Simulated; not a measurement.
CaCl2 (Pnnm, No. 58)

All values below come from PBEsol (PAW).

Numerical settings: plane-wave cutoff 520 eV, 8×6×6 k mesh (along the axes of the cell as run), Fermi–Dirac smearing 0.01 eV, scalar-relativistic PAW data made under PBE.

Cell: relaxed at this level.

```yaml
equilibrium_volume_per_atom: 27.35 Å³/atom
bulk_modulus: 21.3 GPa
band_gap: 5.36 eV (direct)
```

Measured, for comparison: band gap 6.9 eV (temperature not stated, not corrected to a static lattice; as tabulated in Aguado et al. (1999), arXiv:cond-mat/9901145). Computed (rounded) less measured: band gap -1.54 eV.

Note: the bulk modulus comes from volumes at which shape and atoms were relaxed.

The program is a code for electronic structure.
